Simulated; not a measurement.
**SiNH₅ (singlet): correlated methods under varied settings at twist about Si1–N2 = 58.1°**

Aim: run SiNH₅ (singlet) at one geometry under a spread of methods and options, and see what each costs and gives.

Program: an electronic-structure code, Gaussian basis. Level of theory: the settings change from run to run. These are calculated values, not measurements.

16 further runs of the same task are left out: 13 that didn't finish, 3 set aside as unsound or not needed.

## Step 1: The geometry

The geometry derives from a PBE0/def2-TZVP stationary point (not a proven minimum). One half is turned about the bond named; the halves are rigid.

7 atoms, charge 0, spin multiplicity 1.

Atoms are counted from 1 here; the program's logs count them from 0.

Bond lengths: Si1–N2 1.720 Å, Si1–H3 1.486 Å, Si1–H4 1.486 Å, Si1–H5 1.494 Å, N2–H6 1.007 Å, N2–H7 1.007 Å. Angles: N2–Si1–H3 107.9°, N2–Si1–H4 107.9°, N2–Si1–H5 116.0°, H3–Si1–H4 110.5°, H3–Si1–H5 107.3°, H4–Si1–H5 107.3°, Si1–N2–H6 119.6°, Si1–N2–H7 119.6°, H6–N2–H7 110.6°.

## Step 2: HF/6-31G

The input, in.yaml:

```yaml
crystal:
  periodic: [false, false, false]
  atoms:
    - {symbol: Si, position_ang: [-0.017071, -0.010312, 0.572391]}
    - {symbol: N, position_ang: [0.048125, -0.010312, -1.146743]}
    - {symbol: H, position_ang: [0.678549, -1.230997, 1.055611]}
    - {symbol: H, position_ang: [0.678547, 1.210373, 1.055611]}
    - {symbol: H, position_ang: [-1.384253, -0.010313, 1.175032]}
    - {symbol: H, position_ang: [-0.785685, -0.206926, -1.676621]}
    - {symbol: H, position_ang: [0.619744, 0.668506, -1.623321]}
basis:
  gaussian: {orbitals: 6-31G}
magnetization: {spin_polarized: true, initial_magnetization: 0}
hamiltonian: {xc: hf}
output: {orbitals: {seedname: orbitals}}
```

Launch:

```sh
> dft run in.yaml --threads 1 --pin off --events-out ev --progress --plain --max-ram 2393MiB
```

Log:

```text
Functional definition: HF
  name "HF"
  cite "Fock, Z. Phys. 61, 126 (1930) doi:10.1007/BF01340294"
  parent pbe
  exchange = exact_x
  correlation = 0
432 factors; integrals over basis functions are off by at most 2.3e-4 eV
mean field evaluation 1: about -9419.0607 eV, gradient 1.9e1 eV
mean field evaluation 2: about -9419.0627 eV, gradient 1.9e1 eV
mean field evaluation 4: about -9420.7239 eV, gradient 1.2e0 eV
mean field evaluation 8: about -9420.7337 eV, gradient 2.8e-5 eV
mean field -9420.73372785 eV, -346.2055788958 hartree, gradient 6.3e-5 eV, S^2 0.000000; 0 other end points of the search recorded, 0 dependent functions left out
reference -9420.73372785 eV, -346.2055788958 hartree; 13, 13 occupied and 19, 19 virtual orbitals, 432 factors
Total energy: -9420.73372785 eV, -346.2055788958 hartree
```

Wall time 0.21 s (1 thread of Arm Neoverse V1, shared host).

From the report: ⟨S²⟩ of the determinant 0.000 (pure singlet: 0.00).

## Step 3: CCSD(T) on RHF/STO-3G

Edit in.yaml of step 2 so:

```diff
@@ -11,5 +11,4 @@
 basis:
-  gaussian: {orbitals: 6-31G}
-magnetization: {spin_polarized: true, initial_magnetization: 0}
-hamiltonian: {xc: hf}
-output: {orbitals: {seedname: orbitals}}
+  gaussian: {orbitals: STO-3G}
+magnetization: {spin_polarized: false}
+correlation: {method: ccsd_t, electrons: outside_noble_gas}
```

The command is unchanged.

Log (excerpt; [...] marks lines left out):

```text
Functional definition: HF
  name "HF"
  cite "Fock, Z. Phys. 61, 126 (1930) doi:10.1007/BF01340294"
  parent pbe
[...]
228 factors; integrals over basis functions are off by at most 3.7e-5 eV
[...]
mean field -9312.91045703 eV, -342.2431467785 hartree, gradient 1.2e-6 eV, S^2 0.000000; 0 other end points of the search recorded, 0 dependent functions left out
6 core orbitals not correlated: weight in the atoms' cores, before any rotation towards them, 1.000 or more for the frozen orbitals, at most 0.000 for the correlated occupied ones
reference -9312.91045703 eV, -342.2431467785 hartree; 7, 7 occupied and 6, 6 virtual orbitals, 228 factors
second order -2.29908451 eV of doubles, -0.00000000 eV of singles
cycle   1  -2.86935286 eV  change   -5.7e-1 eV  update   6.0e-2
[...]
cycle   8  -3.16170643 eV  change   -1.0e-5 eV  update   7.1e-6
perturbative correction -0.02794431 eV, -0.0010269345 hartree
Total energy: -9316.10010777 eV, -342.3603642812 hartree
```

It took 0.12 s on 1 thread of Arm Neoverse V1, shared host.

From the report: correlation -3.1897 eV; T1 0.006; largest double amplitude 0.06.

## Step 4: CCSD(T) on RHF/STO-3G

Edit in.yaml of step 3 so:

```diff
@@ -13,2 +13,4 @@
 magnetization: {spin_polarized: false}
-correlation: {method: ccsd_t, electrons: outside_noble_gas}
+hamiltonian: {pseudopotentials: {relativity: none}}
+correlation: {method: ccsd_t, electrons: all}
+output: {forces: true}
```

Same command.

Log (excerpt; [...] marks lines left out):

```text
Functional definition: HF
  name "HF"
  cite "Fock, Z. Phys. 61, 126 (1930) doi:10.1007/BF01340294"
  parent pbe
[...]
228 factors; integrals over basis functions are off by at most 3.7e-5 eV
[...]
mean field -9312.91045703 eV, -342.2431467785 hartree, gradient 1.2e-6 eV, S^2 0.000000; 0 other end points of the search recorded, 0 dependent functions left out
reference -9312.91045703 eV, -342.2431467785 hartree; 13, 13 occupied and 6, 6 virtual orbitals, 228 factors
second order -2.40288868 eV of doubles, -0.00000000 eV of singles
cycle   1  -2.96444319 eV  change   -5.6e-1 eV  update   5.9e-2
[...]
cycle   8  -3.25517575 eV  change   -1.2e-5 eV  update   7.4e-6
perturbative correction -0.03162237 eV, -0.0011621008 hartree
[...]
Total energy: -9316.19725516 eV, -342.3639343817 hartree
Atom 0 at    -0.017071    -0.010312     0.572391 Å, force     0.176668     0.154117     1.689139 eV/Å
Atom 1 at     0.048125    -0.010312    -1.146743 Å, force     0.318976    -1.219599     0.919345 eV/Å
Atom 2 at     0.678549    -1.230997     1.055611 Å, force    -0.366933     0.752290    -0.040450 eV/Å
Atom 3 at     0.678547     1.210373     1.055611 Å, force    -0.283537    -0.799083    -0.161515 eV/Å
Atom 4 at    -1.384253    -0.010313     1.175032 Å, force     0.811275    -0.036155    -0.695675 eV/Å
Atom 5 at    -0.785685    -0.206926    -1.676621 Å, force    -1.413317    -0.159909    -0.968996 eV/Å
Atom 6 at     0.619744     0.668506    -1.623321 Å, force     0.756868     1.308339    -0.741848 eV/Å
Dipole moment:    -0.125645     0.166933    -0.056295 e Å
```

Wall time 0.42 s (1 thread of Arm Neoverse V1, shared host).

From the report: correlation -3.2868 eV; T1 0.004; largest double amplitude 0.06.

## Step 5: BCCD on RHF/cc-pVDZ

Edit in.yaml of step 4 so:

```diff
@@ -11,6 +11,6 @@
 basis:
-  gaussian: {orbitals: STO-3G}
+  gaussian: {orbitals: cc-pVDZ}
 magnetization: {spin_polarized: false}
-hamiltonian: {pseudopotentials: {relativity: none}}
-correlation: {method: ccsd_t, electrons: all}
+correlation: {method: bccd, electrons: outside_noble_gas}
+scf: {omitted_lower_state_checks: [cluster_reference]}
 output: {forces: true}
```

Same command.

Log (excerpt; [...] marks lines left out):

```text
Functional definition: HF
  name "HF"
  cite "Fock, Z. Phys. 61, 126 (1930) doi:10.1007/BF01340294"
  parent pbe
[...]
532 factors; integrals over basis functions are off by at most 1.2e-3 eV
[...]
mean field -9423.36665359 eV, -346.3023371322 hartree, gradient 2.0e-6 eV, S^2 0.000000; 0 other end points of the search recorded, 0 dependent functions left out
6 core orbitals not correlated: weight in the atoms' cores, before any rotation towards them, 1.000 or more for the frozen orbitals, at most 0.000 for the correlated occupied ones
reference -9423.36665359 eV, -346.3023371322 hartree; 7, 7 occupied and 44, 44 virtual orbitals, 532 factors
second order -7.66835328 eV of doubles, -0.00000000 eV of singles
cycle   1  -8.32932143 eV  change   -6.6e-1 eV  update   6.3e-2
[...]
cycle   9  -8.61280221 eV  change   -3.6e-6 eV  update   7.4e-6
[...]
Total energy: -9431.97945580 eV, -346.6188517754 hartree
Atom 0 at    -0.017071    -0.010312     0.572391 Å, force     0.247824    -0.077009     0.726457 eV/Å
Atom 1 at     0.048125    -0.010312    -1.146743 Å, force    -0.201768    -0.183762    -0.559733 eV/Å
Atom 2 at     0.678549    -1.230997     1.055611 Å, force     0.043522    -0.026093     0.335161 eV/Å
Atom 3 at     0.678547     1.210373     1.055611 Å, force     0.145779     0.037509     0.160297 eV/Å
Atom 4 at    -1.384253    -0.010313     1.175032 Å, force    -0.082262    -0.012294    -0.220917 eV/Å
Atom 5 at    -0.785685    -0.206926    -1.676621 Å, force    -0.303129    -0.076047    -0.293068 eV/Å
Atom 6 at     0.619744     0.668506    -1.623321 Å, force     0.150035     0.337696    -0.148198 eV/Å
Dipole moment:    -0.109029     0.149936    -0.246696 e Å
Checks for a lower state left out: cluster_reference
```

It took 2.6 s on 1 thread of Arm Neoverse V1, shared host.

From the report: correlation -8.6128 eV; largest double amplitude 0.03.

## Step 6: CASSCF(2,9)/6-31G*

Edit in.yaml of step 5 so:

```diff
@@ -11,6 +11,5 @@
 basis:
-  gaussian: {orbitals: cc-pVDZ}
-magnetization: {spin_polarized: false}
-correlation: {method: bccd, electrons: outside_noble_gas}
-scf: {omitted_lower_state_checks: [cluster_reference]}
+  gaussian: {orbitals: "6-31G*"}
+correlation: {active_space: {window: {electrons: 2, orbitals: 9}}}
+scf: {lower_state_search: off}
 output: {forces: true}
```

Launched as before.

Log (excerpt; [...] marks lines left out):

```text
Functional definition: HF
  name "HF"
  cite "Fock, Z. Phys. 61, 126 (1930) doi:10.1007/BF01340294"
  parent pbe
[...]
462 factors; integrals over basis functions are off by at most 1.4e-3 eV
[...]
mean field -9422.77450704 eV, -346.2805761478 hartree, gradient 1.8e-6 eV, S^2 0.000000; 0 other end points of the search recorded, 0 dependent functions left out
reference -9422.77450704 eV, -346.2805761478 hartree; 13, 13 occupied and 31, 31 virtual orbitals, 462 factors
state -9423.38961526 eV, -346.3031809581 hartree
[...]
Total energy: -9423.38961526 eV, -346.3031809581 hartree
Atom 0 at    -0.017071    -0.010312     0.572391 Å, force     0.362140    -0.149208     0.430041 eV/Å
Atom 1 at     0.048125    -0.010312    -1.146743 Å, force    -0.556601     0.326123    -0.727165 eV/Å
Atom 2 at     0.678549    -1.230997     1.055611 Å, force    -0.108672     0.243128     0.260103 eV/Å
Atom 3 at     0.678547     1.210373     1.055611 Å, force     0.009968    -0.203717     0.058294 eV/Å
Atom 4 at    -1.384253    -0.010313     1.175032 Å, force     0.182433    -0.014313    -0.383891 eV/Å
Atom 5 at    -0.785685    -0.206926    -1.676621 Å, force     0.409602     0.055634     0.125012 eV/Å
Atom 6 at     0.619744     0.668506    -1.623321 Å, force    -0.298869    -0.257648     0.237607 eV/Å
Dipole moment:    -0.128657     0.173610    -0.222919 e Å
Checks for a lower state left out: stability, starts, cluster_reference, orbital_swaps, neighbouring_geometries, increment
```

It took 4.5 s on 1 thread of Arm Neoverse V1, shared host.

From the report: 81 determinants; active occupations 1.98, 0.01, 0.00, 0.00, 0.00, 0.00, 0.00, 0.00, 0.00.

## Step 7: MP2 on RHF/6-31G

Edit in.yaml of step 6 so:

```diff
@@ -11,5 +11,6 @@
 basis:
-  gaussian: {orbitals: "6-31G*"}
-correlation: {active_space: {window: {electrons: 2, orbitals: 9}}}
-scf: {lower_state_search: off}
+  gaussian: {orbitals: 6-31G}
+magnetization: {spin_polarized: false}
+correlation: {method: mp2, electrons: outside_noble_gas}
+accuracy: high
 output: {forces: true}
```

The command is unchanged.

Log (excerpt; [...] marks lines left out):

```text
Functional definition: HF
  name "HF"
  cite "Fock, Z. Phys. 61, 126 (1930) doi:10.1007/BF01340294"
  parent pbe
[...]
810 factors; integrals over basis functions are off by at most 3.4e-9 eV
[...]
mean field -9420.73390650 eV, -346.2055854611 hartree, gradient 4.0e-8 eV, S^2 0.000000; 0 other end points of the search recorded, 0 dependent functions left out
6 core orbitals not correlated: weight in the atoms' cores, before any rotation towards them, 1.000 or more for the frozen orbitals, at most 0.000 for the correlated occupied ones
reference -9420.73390650 eV, -346.2055854611 hartree; 7, 7 occupied and 19, 19 virtual orbitals, 810 factors
second order -4.54530828 eV of doubles, -0.00000000 eV of singles
[...]
Total energy: -9425.27921478 eV, -346.3726224593 hartree
Atom 0 at    -0.017071    -0.010312     0.572391 Å, force     0.395960    -0.418377     1.603514 eV/Å
Atom 1 at     0.048125    -0.010312    -1.146743 Å, force    -0.731599     0.740614    -1.684020 eV/Å
Atom 2 at     0.678549    -1.230997     1.055611 Å, force     0.168868    -0.235738     0.492170 eV/Å
Atom 3 at     0.678547     1.210373     1.055611 Å, force     0.264678     0.285998     0.238589 eV/Å
Atom 4 at    -1.384253    -0.010313     1.175032 Å, force    -0.349303     0.015216    -0.119860 eV/Å
Atom 5 at    -0.785685    -0.206926    -1.676621 Å, force    -0.090162    -0.392047    -0.345003 eV/Å
Atom 6 at     0.619744     0.668506    -1.623321 Å, force     0.341558     0.004334    -0.185390 eV/Å
Dipole moment:    -0.153355     0.215489    -0.167825 e Å
```

It took 1 s on 1 thread of Arm Neoverse V1, shared host.

## Step 8: CASSCF(2,5)/STO-3G

Edit in.yaml of step 7 so:

```diff
@@ -11,6 +11,5 @@
 basis:
-  gaussian: {orbitals: 6-31G}
-magnetization: {spin_polarized: false}
-correlation: {method: mp2, electrons: outside_noble_gas}
-accuracy: high
+  gaussian: {orbitals: STO-3G}
+correlation: {active_space: {window: {electrons: 2, orbitals: 5}}}
+scf: {lower_state_search: light}
 output: {forces: true}
```

Same command.

Log (excerpt; [...] marks lines left out):

```text
Functional definition: HF
  name "HF"
  cite "Fock, Z. Phys. 61, 126 (1930) doi:10.1007/BF01340294"
  parent pbe
[...]
228 factors; integrals over basis functions are off by at most 3.7e-5 eV
[...]
mean field -9312.91045703 eV, -342.2431467785 hartree, gradient 1.2e-6 eV, S^2 0.000000; 0 other end points of the search recorded, 0 dependent functions left out
reference -9312.91045703 eV, -342.2431467785 hartree; 13, 13 occupied and 6, 6 virtual orbitals, 228 factors
state -9313.36409298 eV, -342.2598175922 hartree
[...]
Total energy: -9313.36409298 eV, -342.2598175922 hartree
Atom 0 at    -0.017071    -0.010312     0.572391 Å, force     0.913995     0.033506     1.839031 eV/Å
Atom 1 at     0.048125    -0.010312    -1.146743 Å, force    -0.180534    -0.382637     0.205240 eV/Å
Atom 2 at     0.678549    -1.230997     1.055611 Å, force    -0.716955     1.428429    -0.318552 eV/Å
Atom 3 at     0.678547     1.210373     1.055611 Å, force    -0.654600    -1.447679    -0.447645 eV/Å
Atom 4 at    -1.384253    -0.010313     1.175032 Å, force     0.859109    -0.018958    -0.765330 eV/Å
Atom 5 at    -0.785685    -0.206926    -1.676621 Å, force    -0.342728     0.005788    -0.333465 eV/Å
Atom 6 at     0.619744     0.668506    -1.623321 Å, force     0.121714     0.381552    -0.179280 eV/Å
Dipole moment:    -0.145690     0.167674    -0.031346 e Å
```

Wall time 0.87 s (1 thread of Arm Neoverse V1, shared host).

From the report: 25 determinants; active occupations 1.97, 0.03, 0.00, 0.00, 0.00.

## Step 9: MP2 on RHF/6-31G

Edit in.yaml of step 8 so:

```diff
@@ -11,5 +11,5 @@
 basis:
-  gaussian: {orbitals: STO-3G}
-correlation: {active_space: {window: {electrons: 2, orbitals: 5}}}
-scf: {lower_state_search: light}
+  gaussian: {orbitals: 6-31G}
+magnetization: {spin_polarized: false}
+correlation: {method: mp2, electrons: all}
 output: {forces: true}
```

The command is unchanged.

Log (excerpt; [...] marks lines left out):

```text
Functional definition: HF
  name "HF"
  cite "Fock, Z. Phys. 61, 126 (1930) doi:10.1007/BF01340294"
  parent pbe
[...]
432 factors; integrals over basis functions are off by at most 2.3e-4 eV
[...]
mean field -9420.73372785 eV, -346.2055788958 hartree, gradient 2.8e-6 eV, S^2 0.000000; 0 other end points of the search recorded, 0 dependent functions left out
reference -9420.73372785 eV, -346.2055788958 hartree; 13, 13 occupied and 19, 19 virtual orbitals, 432 factors
second order -4.68578324 eV of doubles, -0.00000000 eV of singles
[...]
Total energy: -9425.41951109 eV, -346.3777782538 hartree
Atom 0 at    -0.017071    -0.010312     0.572391 Å, force     0.396229    -0.418743     1.598031 eV/Å
Atom 1 at     0.048125    -0.010312    -1.146743 Å, force    -0.733853     0.744358    -1.681414 eV/Å
Atom 2 at     0.678549    -1.230997     1.055611 Å, force     0.169129    -0.236232     0.491692 eV/Å
Atom 3 at     0.678547     1.210373     1.055611 Å, force     0.265151     0.286539     0.237820 eV/Å
Atom 4 at    -1.384253    -0.010313     1.175032 Å, force    -0.349998     0.015060    -0.120149 eV/Å
Atom 5 at    -0.785685    -0.206926    -1.676621 Å, force    -0.086710    -0.392153    -0.342757 eV/Å
Atom 6 at     0.619744     0.668506    -1.623321 Å, force     0.340051     0.001171    -0.183222 eV/Å
Dipole moment:    -0.153409     0.215503    -0.168108 e Å
```

It took 0.42 s on 1 thread of Arm Neoverse V1, shared host.

## Step 10: CCSD/cc-pVDZ

Edit in.yaml of step 9 so:

```diff
@@ -11,5 +11,6 @@
 basis:
-  gaussian: {orbitals: 6-31G}
-magnetization: {spin_polarized: false}
-correlation: {method: mp2, electrons: all}
+  gaussian: {orbitals: cc-pVDZ}
+magnetization: {spin_polarized: true, initial_magnetization: 0}
+hamiltonian: {xc: {name: PBE}}
+correlation: {method: ccsd, electrons: outside_noble_gas}
 output: {forces: true}
```

Launched as before.

Log (excerpt; [...] marks lines left out):

```text
Functional definition: PBE
  name "PBE"
  cite "Perdew, Burke & Ernzerhof, Phys. Rev. Lett. 77, 3865 (1996) doi:10.1103/PhysRevLett.77.3865"
  parent pbe
[...]
532 factors; integrals over basis functions are off by at most 1.2e-3 eV
[...]
mean field -9442.84665202 eV, -347.0182138705 hartree, gradient 7.6e-6 eV, S^2 0.000000; 0 other end points of the search recorded, 0 dependent functions left out
6 core orbitals not correlated: weight in the atoms' cores, before any rotation towards them, 1.000 or more for the frozen orbitals, at most 0.000 for the correlated occupied ones
reference -9422.83434448 eV, -346.2827751331 hartree; 7, 7 occupied and 44, 44 virtual orbitals, 532 factors
second order -7.98604317 eV of doubles, -0.33511284 eV of singles
cycle   1  -8.74654062 eV  change   -4.3e-1 eV  update   6.2e-2
[...]
cycle   9  -9.03392744 eV  change    2.2e-6 eV  update   5.3e-6
[...]
Total energy: -9431.86827192 eV, -346.6147658433 hartree
Atom 0 at    -0.017071    -0.010312     0.572391 Å, force     0.249263    -0.078862     0.724092 eV/Å
Atom 1 at     0.048125    -0.010312    -1.146743 Å, force    -0.203199    -0.182708    -0.555847 eV/Å
Atom 2 at     0.678549    -1.230997     1.055611 Å, force     0.044125    -0.026989     0.334796 eV/Å
Atom 3 at     0.678547     1.210373     1.055611 Å, force     0.146200     0.039423     0.160626 eV/Å
Atom 4 at    -1.384253    -0.010313     1.175032 Å, force    -0.083954    -0.011819    -0.221056 eV/Å
Atom 5 at    -0.785685    -0.206926    -1.676621 Å, force    -0.301928    -0.075683    -0.293681 eV/Å
Atom 6 at     0.619744     0.668506    -1.623321 Å, force     0.149493     0.336638    -0.148930 eV/Å
Dipole moment:    -0.109242     0.150134    -0.245641 e Å
```

Wall time 8 s (1 thread of Arm Neoverse V1, shared host).

From the report: ⟨S²⟩ of the determinant 0.000 (pure singlet: 0.00); correlation -9.0339 eV; T1 0.018; largest double amplitude 0.03. The orbitals are Kohn-Sham ones, so correlation energy and T1 don't compare with those on Hartree-Fock orbitals.

## Step 11: All runs side by side

Where basis and cores are those of an earlier RCCSDT(Q)/cc-pVDZ run (-9432.2031 eV), and the state is the same kind, the miss against it is given.

| level | correlated | functions | energy (eV) | from RCCSDT(Q) (meV) | time |
| --- | --- | --- | --- | --- | --- |
| HF/6-31G |  | 32 | -9420.7337 |  | 0.21 s |
| CCSD(T) on RHF/STO-3G | outside noble gas | 19 | -9316.1001 |  | 0.12 s |
| CCSD(T) on RHF/STO-3G | all | 19 | -9316.1973 |  | 0.42 s |
| BCCD on RHF/cc-pVDZ | outside noble gas | 57 | -9431.9795 | 223.6 | 2.6 s |
| CASSCF(2,9)/6-31G* |  | 44 | -9423.3896 |  | 4.5 s |
| MP2 on RHF/6-31G | outside noble gas | 32 | -9425.2792 |  | 1 s |
| CASSCF(2,5)/STO-3G |  | 19 | -9313.3641 |  | 0.87 s |
| MP2 on RHF/6-31G | all | 32 | -9425.4195 |  | 0.42 s |
| CCSD/cc-pVDZ (on PBE orbitals) | outside noble gas | 57 | -9431.8683 | 334.8 | 8 s |

## Step 12: Results

| quantity | value |
| --- | --- |
| runs | 9 |
| quickest | CCSD(T) on RHF/STO-3G, 0.12 s |
| slowest | CCSD/cc-pVDZ (on PBE orbitals), 8 s |

In words: Total energies in different bases, with other cores or another treatment of relativity can't be set against each other. CCSD/cc-pVDZ (on PBE orbitals) took 67 times as long as CCSD(T) on RHF/STO-3G; the jobs differ in more than the method. Among the correlated runs with a miss given, it spans +224 to +335 meV. Cores frozen from Kohn-Sham orbitals shift the total energy.
